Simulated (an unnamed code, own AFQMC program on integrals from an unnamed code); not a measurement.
# N₂H₃ (doublet): AFQMC on the coupled-cluster ladder at scale of all distances = 1.509, cc-pVDZ

How near does AFQMC come to the top of the ladder for N₂H₃ (doublet)?

Method: cc-pVDZ, frozen cores; program: unnamed code, Gaussian basis, and an in-house AFQMC program on its integrals; all values are calculated.

Plan: PBE (unrestricted); r2SCAN (unrestricted); PBE0 (unrestricted); B3LYP (unrestricted); wB97M-V (unrestricted); B2PLYP (unrestricted); CCSD(T) on UHF; Phaseless AFQMC, CISD trial on UHF; Phaseless AFQMC, single-determinant trial on UHF.

### Step 1. What is computed

The geometry derives from a PBE0/def2-TZVP stationary point (not a proven minimum). All distances are scaled together.

5 atoms, charge 0, spin multiplicity 2.

Atoms are counted from 1 here; the program's logs count them from 0.

No contacts short enough for the rule that draws bonds.

Geometry (Å):

```xyz
5
charge 0, multiplicity 2
N    -0.0910   -0.0801    0.9386
N     0.0515    0.1854   -1.0577
H     0.3219   -1.3999    1.5851
H     0.2513    1.1581    1.7515
H    -0.0247   -1.2215   -1.6820
```

### Step 2. PBE (unrestricted)

in.yaml reads:

```yaml
crystal:
  periodic: [false, false, false]
  atoms:
    - {symbol: N, position_ang: [-0.090958, -0.080104, 0.938630]}
    - {symbol: N, position_ang: [0.051482, 0.185400, -1.057693]}
    - {symbol: H, position_ang: [0.321912, -1.399917, 1.585125]}
    - {symbol: H, position_ang: [0.251330, 1.158136, 1.751456]}
    - {symbol: H, position_ang: [-0.024666, -1.221460, -1.682036]}
basis:
  gaussian: {orbitals: cc-pVDZ}
magnetization: {spin_polarized: true, initial_magnetization: 1}
hamiltonian: {xc: {name: PBE}}
output: {orbitals: {seedname: orbitals}}
```

The run is started by

```sh
> dft run in.yaml --threads 1 --pin off --events-out ev --progress --plain --max-ram 1382MiB
```

Output:

```text
Functional definition: PBE
  name "PBE"
  cite "Perdew, Burke & Ernzerhof, Phys. Rev. Lett. 77, 3865 (1996) doi:10.1103/PhysRevLett.77.3865"
  parent pbe
  parameter kappa = 0.804
  parameter beta = 0.06672455060314922
  exchange = pbe_x(kappa = kappa, mu = beta*pi^2/3)
  correlation = pbe_c(beta = beta)
570 factors; their error is unknown
mean field evaluation 1: about -3010.9699 eV, gradient 2.6e1 eV
mean field evaluation 2: about -2981.6978 eV, gradient 6.2e1 eV
mean field evaluation 4: about -3013.9285 eV, gradient 1.1e1 eV
mean field evaluation 8: about -3014.7157 eV, gradient 4.8e-1 eV
mean field evaluation 16: about -3014.7723 eV, gradient 1.5e-1 eV
mean field evaluation 32: about -3014.7108 eV, gradient 2.0e0 eV
mean field -3014.74915172 eV, -110.7899878552 hartree, gradient 2.1e-5 eV, S^2 1.144515; 5 other end points of the search recorded, 0 dependent functions left out
reference -3014.74917552 eV, -110.7899887300 hartree; 9, 8 occupied and 34, 35 virtual orbitals, 570 factors
Total energy: -3014.74917552 eV, -110.7899887300 hartree
```

Run time: 2 s. Hardware: 1 thread of Arm Neoverse V1, shared host.

From the report: ⟨S²⟩ of the determinant 1.145 (pure doublet: 0.75).

### Step 3. r2SCAN (unrestricted)

in.yaml, as its differences from that of step 2:

```diff
@@ -11,3 +11,2 @@
 magnetization: {spin_polarized: true, initial_magnetization: 1}
-hamiltonian: {xc: {name: PBE}}
-output: {orbitals: {seedname: orbitals}}
+hamiltonian: {xc: {name: r2SCAN}}
```

The command is unchanged.

Output:

```text
Functional definition: r2SCAN
  name "r2SCAN"
  cite "Furness, Kaplan, Ning, Perdew & Sun, J. Phys. Chem. Lett. 11, 8208 (2020) doi:10.1021/acs.jpclett.0c02405"
  cite "Furness, Kaplan, Ning, Perdew & Sun, J. Phys. Chem. Lett. 11, 9248 (2020) doi:10.1021/acs.jpclett.0c03077"
  parent r2scan
  parameter k0 = 0.174
  parameter k1 = 0.065
  parameter a1 = 4.9479
  exchange = r2scan_x(k0 = k0, k1 = k1, a1 = a1)
  correlation = r2scan_c
570 factors; their error is unknown
mean field evaluation 1: about -3012.9294 eV, gradient 2.3e1 eV
mean field evaluation 2: about -2992.0121 eV, gradient 5.5e1 eV
mean field evaluation 4: about -3015.6179 eV, gradient 7.7e0 eV
mean field evaluation 8: about -3016.0455 eV, gradient 6.2e-1 eV
mean field evaluation 16: about -3016.3777 eV, gradient 7.9e-5 eV
mean field evaluation 32: about -3016.3777 eV, gradient 1.8e-2 eV
mean field evaluation 64: about -3016.0138 eV, gradient 4.4e-3 eV
mean field -3016.37770066 eV, -110.8498359249 hartree, gradient 1.5e-5 eV, S^2 1.598230; 4 other end points of the search recorded, 0 dependent functions left out
reference -3016.37770977 eV, -110.8498362600 hartree; 9, 8 occupied and 34, 35 virtual orbitals, 570 factors
Total energy: -3016.37770977 eV, -110.8498362600 hartree
```

Wall time 6 s (1 thread of Arm Neoverse V1, shared host).

From the report: ⟨S²⟩ of the determinant 1.598 (pure doublet: 0.75). The determinant is far from a pure spin state, so its energy mixes those of several spin states (harmless only where they are near-degenerate, as at dissociation).

### Step 4. PBE0 (unrestricted)

in.yaml, as its differences from that of step 3:

```diff
@@ -11,2 +11,3 @@
 magnetization: {spin_polarized: true, initial_magnetization: 1}
-hamiltonian: {xc: {name: r2SCAN}}
+hamiltonian: {xc: {name: PBE0}}
+output: {orbitals: {seedname: orbitals}}
```

Same command.

Output:

```text
Functional definition: PBE0
  name "PBE0"
  cite "Adamo & Barone, J. Chem. Phys. 110, 6158 (1999) doi:10.1063/1.478522"
  cite "Perdew, Burke & Ernzerhof, Phys. Rev. Lett. 77, 3865 (1996) doi:10.1103/PhysRevLett.77.3865"
  parent pbe
  parameter a = 0.25
  parameter kappa = 0.804
  parameter beta = 0.06672455060314922
  exchange = (1 - a)*pbe_x(kappa = kappa, mu = beta*pi^2/3) + a*exact_x
  correlation = pbe_c(beta = beta)
418 factors; integrals over basis functions are off by at most 1.3e-3 eV
mean field evaluation 1: about -3011.1294 eV, gradient 2.0e1 eV
mean field evaluation 2: about -3004.1395 eV, gradient 3.9e1 eV
mean field evaluation 4: about -3013.3888 eV, gradient 5.2e0 eV
mean field evaluation 8: about -3013.6093 eV, gradient 3.4e-1 eV
mean field evaluation 16: about -3014.0876 eV, gradient 1.3e-1 eV
mean field evaluation 32: about -3014.0792 eV, gradient 3.2e-1 eV
mean field evaluation 64: about -3013.6278 eV, gradient 6.5e-1 eV
mean field -3014.08818871 eV, -110.7656979128 hartree, gradient 1.9e-5 eV, S^2 1.615699; 6 other end points of the search recorded, 0 dependent functions left out
reference -3014.08820751 eV, -110.7656986037 hartree; 9, 8 occupied and 34, 35 virtual orbitals, 418 factors
Total energy: -3014.08820751 eV, -110.7656986037 hartree
```

Run time: 3.8 s. Hardware: 1 thread of Arm Neoverse V1, shared host.

From the report: ⟨S²⟩ of the determinant 1.616 (pure doublet: 0.75). The determinant is far from a pure spin state, so its energy mixes those of several spin states (harmless only where they are near-degenerate, as at dissociation).

### Step 5. B3LYP (unrestricted)

in.yaml, as its differences from that of step 4:

```diff
@@ -11,3 +11,2 @@
 magnetization: {spin_polarized: true, initial_magnetization: 1}
-hamiltonian: {xc: {name: PBE0}}
-output: {orbitals: {seedname: orbitals}}
+hamiltonian: {xc: {name: B3LYP}}
```

Same command.

Output:

```text
Functional definition: B3LYP
  name "B3LYP"
  cite "Stephens, Devlin, Chabalowski & Frisch, J. Phys. Chem. 98, 11623 (1994) doi:10.1021/j100096a001"
  cite "Becke, Phys. Rev. A 38, 3098 (1988) doi:10.1103/PhysRevA.38.3098"
  cite "Lee, Yang & Parr, Phys. Rev. B 37, 785 (1988) doi:10.1103/PhysRevB.37.785"
  cite "Vosko, Wilk & Nusair, Can. J. Phys. 58, 1200 (1980) doi:10.1139/p80-159"
  parameter a0 = 0.2
  parameter ax = 0.72
  parameter ac = 0.81
  exchange = (1 - a0 - ax)*slater_x + ax*b88_x + a0*exact_x
  correlation = (1 - ac)*vwn_rpa_c + ac*lyp_c
418 factors; integrals over basis functions are off by at most 1.3e-3 eV
mean field evaluation 1: about -3014.7136 eV, gradient 2.2e1 eV
mean field evaluation 2: about -3003.3358 eV, gradient 4.7e1 eV
mean field evaluation 4: about -3017.3577 eV, gradient 6.3e0 eV
mean field evaluation 8: about -3017.6293 eV, gradient 3.1e-1 eV
mean field evaluation 16: about -3017.9747 eV, gradient 7.9e-1 eV
mean field evaluation 32: about -3017.9787 eV, gradient 2.3e-1 eV
mean field evaluation 64: about -3017.5591 eV, gradient 7.4e-1 eV
mean field -3017.98173507 eV, -110.9087831025 hartree, gradient 2.4e-5 eV, S^2 1.510961; 6 other end points of the search recorded, 0 dependent functions left out
reference -3017.98192002 eV, -110.9087898991 hartree; 9, 8 occupied and 34, 35 virtual orbitals, 418 factors
Total energy: -3017.98192002 eV, -110.9087898991 hartree
```

Wall time 3.6 s (1 thread of Arm Neoverse V1, shared host).

From the report: ⟨S²⟩ of the determinant 1.511 (pure doublet: 0.75). The determinant is far from a pure spin state, so its energy mixes those of several spin states (harmless only where they are near-degenerate, as at dissociation).

### Step 6. wB97M-V (unrestricted)

in.yaml, as its differences from that of step 5:

```diff
@@ -11,2 +11,3 @@
 magnetization: {spin_polarized: true, initial_magnetization: 1}
-hamiltonian: {xc: {name: B3LYP}}
+hamiltonian: {xc: {name: wB97M-V}}
+output: {orbitals: {seedname: orbitals}}
```

Same command.

Output:

```text
Functional definition: wB97M-V
  name "wB97M-V"
  cite "Mardirossian & Head-Gordon, J. Chem. Phys. 144, 214110 (2016) doi:10.1063/1.4952647"
  cite "Becke, J. Chem. Phys. 107, 8554 (1997) doi:10.1063/1.475007"
  cite "Vydrov & Van Voorhis, J. Chem. Phys. 133, 244103 (2010) doi:10.1063/1.3521275"
  # Of w^i u^j: cxij and so on, Table III.
  parameter omega = 0.3/bohr
  parameter cx = 0.15
  parameter cx01 = 1.007
  parameter cx10 = 0.259
  parameter css00 = 0.443
  parameter css04 = -1.437
  parameter css10 = -4.535
  parameter css20 = -3.390
  parameter css43 = 4.278
  parameter cos00 = 1.000
  parameter cos10 = 1.358
  parameter cos20 = 2.924
  parameter cos21 = -8.812
  parameter cos60 = -1.390
  parameter cos61 = 9.142
  parameter b = 6.0
  parameter c = 0.01
  gx(w, u) = 1 - cx + cx01*u + cx10*w
  gss(w, u) = css00 + css04*u^4 + css10*w + css20*w^2 + css43*w^4*u^3
  gos(w, u) = cos00 + cos10*w + (cos20 + cos21*u)*w^2 + (cos60 + cos61*u)*w^6
  exchange = spin_sum(e_x_unif_sr(omega)*gx(b97_w, b97_u_x)) + cx*exact_x_sr(omega) + exact_x_lr(omega)
  correlation = spin_sum(e_c_pw_mod_same_spin*gss(b97_w, b97_u_same))
      + integral(e_c_pw_mod_opposite_spin*gos(b97_w_opposite, b97_u_opposite)) + vv10(b, c)
418 factors; integrals over basis functions are off by at most 1.3e-3 eV
120 factors; integrals over basis functions are off by at most 1.9e-5 eV
mean field evaluation 1: about -3013.9046 eV, gradient 1.5e1 eV
mean field evaluation 2: about -3013.9404 eV, gradient 1.7e1 eV
mean field evaluation 4: about -3015.4706 eV, gradient 2.6e0 eV
mean field evaluation 8: about -3015.6308 eV, gradient 5.5e-1 eV
mean field evaluation 16: about -3016.0749 eV, gradient 9.2e-3 eV
mean field evaluation 32: about -3016.0728 eV, gradient 1.3e-1 eV
mean field evaluation 64: about -3015.3650 eV, gradient 1.2e0 eV
mean field -3016.07491002 eV, -110.8387085743 hartree, gradient 2.7e-5 eV, S^2 1.564960; 4 other end points of the search recorded, 0 dependent functions left out
reference -3016.07494121 eV, -110.8387097204 hartree; 9, 8 occupied and 34, 35 virtual orbitals, 418 factors
Total energy: -3016.07494121 eV, -110.8387097204 hartree
```

Run time: 15 s. Hardware: 1 thread of Arm Neoverse V1, shared host.

From the report: ⟨S²⟩ of the determinant 1.565 (pure doublet: 0.75). The determinant is far from a pure spin state, so its energy mixes those of several spin states (harmless only where they are near-degenerate, as at dissociation).

### Step 7. B2PLYP (unrestricted)

in.yaml, as its differences from that of step 6:

```diff
@@ -11,3 +11,3 @@
 magnetization: {spin_polarized: true, initial_magnetization: 1}
-hamiltonian: {xc: {name: wB97M-V}}
-output: {orbitals: {seedname: orbitals}}
+hamiltonian: {xc: {name: B2PLYP}}
+correlation: {electrons: outside_noble_gas}
```

The command is unchanged.

Output:

```text
Functional definition: B2PLYP
  name "B2PLYP"
  cite "Grimme, J. Chem. Phys. 124, 034108 (2006) doi:10.1063/1.2148954"
  cite "Becke, Phys. Rev. A 38, 3098 (1988) doi:10.1103/PhysRevA.38.3098"
  cite "Lee, Yang & Parr, Phys. Rev. B 37, 785 (1988) doi:10.1103/PhysRevB.37.785"
  parameter a = 0.53
  parameter c = 0.27
  exchange = (1 - a)*b88_x + a*exact_x
  correlation = (1 - c)*lyp_c + c*(mp2_os + mp2_ss)
418 factors; integrals over basis functions are off by at most 1.3e-3 eV
mean field evaluation 1: about -3008.6272 eV, gradient 1.5e1 eV
mean field evaluation 2: about -3008.6473 eV, gradient 1.5e1 eV
mean field evaluation 4: about -3010.3544 eV, gradient 2.9e0 eV
mean field evaluation 8: about -3010.5384 eV, gradient 5.9e-1 eV
mean field evaluation 16: about -3011.0373 eV, gradient 2.0e0 eV
mean field evaluation 32: about -3011.7740 eV, gradient 4.4e-1 eV
mean field evaluation 64: about -3009.8953 eV, gradient 7.0e-2 eV
mean field -3011.81816298 eV, -110.6822760059 hartree, gradient 3.0e-6 eV, S^2 2.130473; 2 other end points of the search recorded, 0 dependent functions left out
2 core orbitals not correlated: weight in the atoms' cores, before any rotation towards them, 1.000 or more for the frozen orbitals, at most 0.000 for the correlated occupied ones
reference -3011.81828751 eV, -110.6822805822 hartree; 7, 6 occupied and 34, 35 virtual orbitals, 418 factors
second order -9.54631288 eV of doubles, -0.00000000 eV of singles
Total energy: -3014.39579199 eV, -110.7770021247 hartree
```

It took 3.5 s on 1 thread of Arm Neoverse V1, shared host.

From the report: ⟨S²⟩ of the determinant 2.130 (pure doublet: 0.75). The determinant is far from a pure spin state, so its energy mixes those of several spin states (harmless only where they are near-degenerate, as at dissociation).

(Part 1 of 2 ends here.)
